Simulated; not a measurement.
# BH₃ (triplet): correlated methods under varied settings at a displaced geometry (v2), part 2 of 2

Gaussian basis; the settings change from run to run.

## (8) CCSDT(Q)/B/cc-pVDZ

in.yaml

```yaml
crystal:
  periodic: [false, false, false]
  atoms:
    - {symbol: B, position_ang: [-0.096070, 0.006930, 0.086383]}
    - {symbol: H, position_ang: [0.165366, 0.554382, -0.982963]}
    - {symbol: H, position_ang: [0.540055, -0.017176, 1.029366]}
    - {symbol: H, position_ang: [0.325012, -0.611533, -0.972930]}
basis:
  gaussian: {orbitals: cc-pVDZ}
magnetization: {spin_polarized: false, initial_magnetization: 2}
hamiltonian: {xc: {name: PBE}}
correlation: {method: ccsdt_q_b, electrons: outside_noble_gas}
scf: {lower_state_search: off}
```

Started as:

```sh
$ dft run in.yaml --threads 1 --pin off --events-out ev --progress --plain --max-ram 2393MiB
```

The program printed:

```text
Functional definition: PBE
  name "PBE"
  cite "Perdew, Burke & Ernzerhof, Phys. Rev. Lett. 77, 3865 (1996) doi:10.1103/PhysRevLett.77.3865"
  parent pbe
  parameter kappa = 0.804
  parameter beta = 0.06672455060314922
  exchange = pbe_x(kappa = kappa, mu = beta*pi^2/3)
  correlation = pbe_c(beta = beta)
these checks for a lower state are left out or cut short: stability, starts, cluster_reference, orbital_swaps, neighbouring_geometries, increment
528 factors; integrals over basis functions are off by at most 1.8e-7 eV
mean field evaluation 1: about -717.3582 eV, gradient 1.6e1 eV
mean field evaluation 2: about -717.3550 eV, gradient 1.6e1 eV
mean field evaluation 4: about -718.6432 eV, gradient 1.2e0 eV
mean field evaluation 8: about -718.6509 eV, gradient 1.6e-2 eV
mean field -718.65093263 eV, -26.4099346551 hartree, gradient 8.0e-6 eV, S^2 2.000000; 0 other end points of the search recorded, 0 dependent functions left out
1 core orbitals not correlated: weight in the atoms' cores, before any rotation towards them, 1.000 or more for the frozen orbitals, at most 0.000 for the correlated occupied ones
reference -714.28513596 eV, -26.2494945868 hartree; 4, 2 occupied and 24, 26 virtual orbitals, 528 factors
second order -2.38572565 eV of doubles, -0.11933306 eV of singles
cycle   1  -2.93076616 eV  change   -4.3e-1 eV  update   4.4e-2
cycle   2  -3.12177428 eV  change   -1.9e-1 eV  update   1.7e-2
cycle   3  -3.12707625 eV  change   -5.3e-3 eV  update   4.2e-3
cycle   4  -3.13044771 eV  change   -3.4e-3 eV  update   1.8e-3
cycle   5  -3.12980761 eV  change    6.4e-4 eV  update   5.8e-4
cycle   6  -3.12968458 eV  change    1.2e-4 eV  update   2.1e-4
cycle   7  -3.12987944 eV  change   -1.9e-4 eV  update   8.1e-5
cycle   8  -3.12986141 eV  change    1.8e-5 eV  update   2.8e-5
cycle   9  -3.12984459 eV  change    1.7e-5 eV  update   1.1e-5
cycle  10  -3.12985012 eV  change   -5.5e-6 eV  update   4.5e-6
cycle  11  -3.12985200 eV  change   -1.9e-6 eV  update   2.2e-6
cycle  12  -3.12985102 eV  change    9.9e-7 eV  update   9.4e-7
cycle  13  -3.12985022 eV  change    8.0e-7 eV  update   3.9e-7
cycle  14  -3.12985017 eV  change    4.6e-8 eV  update   1.6e-7
perturbative correction -0.00136071 eV, -0.0000500050 hartree
Total energy: -717.41634684 eV, -26.3645644642 hartree
Checks for a lower state left out: stability, starts, cluster_reference, orbital_swaps, neighbouring_geometries, increment
```

It took 3.1 s on 1 thread of Intel Xeon Platinum 8259CL at 2.50GHz, shared host.

From the report: correlation -3.1312 eV; T1 0.018; largest double amplitude 0.03. The orbitals are Kohn-Sham ones, so correlation energy and T1 don't compare with those on Hartree-Fock orbitals.

## (9) BCCD(T) on UHF/aug-cc-pVDZ

in.yaml

```yaml
crystal:
  periodic: [false, false, false]
  atoms:
    - {symbol: B, position_ang: [-0.096070, 0.006930, 0.086383]}
    - {symbol: H, position_ang: [0.165366, 0.554382, -0.982963]}
    - {symbol: H, position_ang: [0.540055, -0.017176, 1.029366]}
    - {symbol: H, position_ang: [0.325012, -0.611533, -0.972930]}
basis:
  gaussian: {orbitals: aug-cc-pVDZ}
magnetization: {spin_polarized: true, initial_magnetization: 2}
correlation: {method: bccd_t, electrons: outside_noble_gas, diis_vectors: 12}
scf: {lower_state_search: light}
```

The command is unchanged.

The program printed:

```text
Functional definition: HF
  name "HF"
  cite "Fock, Z. Phys. 61, 126 (1930) doi:10.1007/BF01340294"
  parent pbe
  exchange = exact_x
  correlation = 0
480 factors; integrals over basis functions are off by at most 9.5e-4 eV
mean field evaluation 1: about -713.6647 eV, gradient 8.7e0 eV
mean field evaluation 2: about -713.6649 eV, gradient 8.7e0 eV
mean field evaluation 4: about -714.5149 eV, gradient 8.3e-1 eV
mean field evaluation 8: about -714.5298 eV, gradient 2.5e-4 eV
mean field evaluation 16: about -714.5302 eV, gradient 9.9e-2 eV
mean field -714.52977764 eV, -26.2584850026 hartree, gradient 1.4e-6 eV, S^2 2.009212; 0 other end points of the search recorded, 0 dependent functions left out
1 core orbitals not correlated: weight in the atoms' cores, before any rotation towards them, 1.000 or more for the frozen orbitals, at most 0.000 for the correlated occupied ones
reference -714.52977764 eV, -26.2584850026 hartree; 4, 2 occupied and 45, 47 virtual orbitals, 480 factors
second order -2.38455719 eV of doubles, -0.00000000 eV of singles
cycle   1  -2.83334443 eV  change   -4.5e-1 eV  update   4.6e-2
cycle   2  -2.98297646 eV  change   -1.5e-1 eV  update   1.7e-2
cycle   3  -2.98614710 eV  change   -3.2e-3 eV  update   5.2e-3
cycle   4  -2.98605667 eV  change    9.0e-5 eV  update   1.5e-3
cycle   5  -2.98574928 eV  change    3.1e-4 eV  update   5.0e-4
cycle   6  -2.98574204 eV  change    7.2e-6 eV  update   2.0e-4
cycle   7  -2.98582229 eV  change   -8.0e-5 eV  update   7.6e-5
cycle   8  -2.98580905 eV  change    1.3e-5 eV  update   3.2e-5
cycle   9  -2.98579799 eV  change    1.1e-5 eV  update   1.5e-5
cycle  10  -2.98580436 eV  change   -6.4e-6 eV  update   6.3e-6
perturbative correction -0.06596495 eV, -0.0024241673 hartree
Total energy: -717.58154695 eV, -26.3706354563 hartree
```

It took 1.4 s on 1 thread of Intel Xeon Platinum 8259CL at 2.50GHz, shared host.

From the report: ⟨S²⟩ of the determinant 2.009 (pure triplet: 2.00); correlation -3.0518 eV; largest double amplitude 0.03.

## (10) CCSDT/6-31G

in.yaml

```yaml
crystal:
  periodic: [false, false, false]
  atoms:
    - {symbol: B, position_ang: [-0.096070, 0.006930, 0.086383]}
    - {symbol: H, position_ang: [0.165366, 0.554382, -0.982963]}
    - {symbol: H, position_ang: [0.540055, -0.017176, 1.029366]}
    - {symbol: H, position_ang: [0.325012, -0.611533, -0.972930]}
basis:
  gaussian: {orbitals: 6-31G, fitting: {mean_field: def2-universal-jkfit}}
magnetization: {spin_polarized: false, initial_magnetization: 2}
hamiltonian: {xc: {name: PBE0}}
correlation: {method: ccsdt, electrons: all, diis_vectors: 2}
accuracy: high
```

Launched as before.

The program printed:

```text
Functional definition: PBE0
  name "PBE0"
  cite "Adamo & Barone, J. Chem. Phys. 110, 6158 (1999) doi:10.1063/1.478522"
  cite "Perdew, Burke & Ernzerhof, Phys. Rev. Lett. 77, 3865 (1996) doi:10.1103/PhysRevLett.77.3865"
  parent pbe
  parameter a = 0.25
  parameter kappa = 0.804
  parameter beta = 0.06672455060314922
  exchange = (1 - a)*pbe_x(kappa = kappa, mu = beta*pi^2/3) + a*exact_x
  correlation = pbe_c(beta = beta)
129 factors; integrals over basis functions are off by at most 7.2e-2 eV
mean field evaluation 1: about -717.9683 eV, gradient 1.0e1 eV
mean field evaluation 2: about -717.9676 eV, gradient 1.0e1 eV
mean field evaluation 4: about -718.4929 eV, gradient 3.6e-1 eV
mean field evaluation 8: about -718.4937 eV, gradient 2.1e-3 eV
mean field -718.49365714 eV, -26.4041548875 hartree, gradient 9.6e-8 eV, S^2 2.000000; 0 other end points of the search recorded, 0 dependent functions left out
mean field evaluation 16: about -713.0579 eV, gradient 7.9e0 eV
reference -713.68673011 eV, -26.2275035775 hartree; 5, 3 occupied and 10, 12 virtual orbitals, 129 factors
second order -1.39926411 eV of doubles, -0.06624213 eV of singles
cycle   1  -1.78486767 eV  change   -3.2e-1 eV  update   4.4e-2
cycle   2  -1.94992706 eV  change   -1.7e-1 eV  update   1.9e-2
cycle   3  -1.96146833 eV  change   -1.2e-2 eV  update   4.8e-3
cycle   4  -1.96175435 eV  change   -2.9e-4 eV  update   1.3e-3
cycle   5  -1.96146338 eV  change    2.9e-4 eV  update   5.6e-4
cycle   6  -1.96161908 eV  change   -1.6e-4 eV  update   1.7e-4
cycle   7  -1.96175937 eV  change   -1.4e-4 eV  update   7.3e-5
cycle   8  -1.96181482 eV  change   -5.5e-5 eV  update   2.7e-5
cycle   9  -1.96183205 eV  change   -1.7e-5 eV  update   1.2e-5
cycle  10  -1.96183887 eV  change   -6.8e-6 eV  update   5.3e-6
cycle  11  -1.96183977 eV  change   -8.9e-7 eV  update   2.4e-6
cycle  12  -1.96183959 eV  change    1.8e-7 eV  update   1.3e-6
cycle  13  -1.96183918 eV  change    4.1e-7 eV  update   6.0e-7
cycle  14  -1.96183893 eV  change    2.5e-7 eV  update   3.0e-7
cycle  15  -1.96183877 eV  change    1.7e-7 eV  update   1.6e-7
cycle  16  -1.96183870 eV  change    6.4e-8 eV  update   8.4e-8
cycle  17  -1.96183869 eV  change    1.3e-8 eV  update   4.5e-8
cycle  18  -1.96183868 eV  change    1.2e-8 eV  update   2.7e-8
cycle  19  -1.96183868 eV  change    2.2e-9 eV  update   1.5e-8
cycle  20  -1.96183868 eV  change   -3.1e-9 eV  update   1.2e-8
cycle  21  -1.96183868 eV  change   -3.7e-9 eV  update   6.0e-9
cycle  22  -1.96183869 eV  change   -3.3e-9 eV  update   2.8e-9
cycle  23  -1.96183869 eV  change  -9.9e-10 eV  update   1.1e-9
cycle  24  -1.96183869 eV  change  -6.6e-11 eV  update  5.2e-10
Total energy: -715.64856880 eV, -26.2995998194 hartree
```

Wall time 1.5 s (1 thread of Intel Xeon Platinum 8259CL at 2.50GHz, shared host).

From the report: correlation -1.9618 eV; T1 0.013; largest double amplitude 0.05. The orbitals are Kohn-Sham ones, so correlation energy and T1 don't compare with those on Hartree-Fock orbitals.

## (11) All runs side by side

Where basis and cores are those of an earlier FCI/cc-pVDZ run (-717.4406 eV), and the state is the same kind, the miss against it is given.

| level | correlated | functions | energy (eV) | from FCI (meV) | time |
| --- | --- | --- | --- | --- | --- |
| CASSCF(4,3)/cc-pVDZ (beside a point charge) |  | 29 | -714.4525 |  | 0.18 s |
| MP2 on UHF/6-31++G** | valence | 37 | -716.8021 |  | 0.3 s |
| NEVPT4(SD)(4,7)/6-31G* | all | 21 | -716.6564 |  | 1.3 s |
| BCCD(T) on UHF/6-31++G** | all | 37 | -717.5179 |  | 0.78 s |
| MRCISD+Q(2,8)/cc-pVDZ | valence | 29 | -717.4578 |  | 2.6 s |
| CCSDT/cc-pVDZ (on PBE0 orbitals) | all | 29 | -717.4868 |  | 3.4 s |
| CCSDT(Q)/B/cc-pVDZ (on PBE orbitals) | outside noble gas | 29 | -717.4163 | 24.3 | 3.1 s |
| BCCD(T) on UHF/aug-cc-pVDZ | outside noble gas | 50 | -717.5815 |  | 1.4 s |
| CCSDT/6-31G (on PBE0 orbitals) | all | 15 | -715.6486 |  | 1.5 s |

## (12) Outcome

This closing draws on all 2 parts.

| quantity | value |
| --- | --- |
| runs | 9 |
| quickest | CASSCF(4,3)/cc-pVDZ (beside a point charge), 0.18 s |
| slowest | CCSDT/cc-pVDZ (on PBE0 orbitals), 3.4 s |

**Reading.** Total energies in different bases, with other cores or another treatment of relativity can't be set against each other. CCSDT/cc-pVDZ (on PBE0 orbitals) took 19 times as long as CASSCF(4,3)/cc-pVDZ (beside a point charge); the jobs differ in more than the method. Cores frozen from Kohn-Sham orbitals shift the total energy.
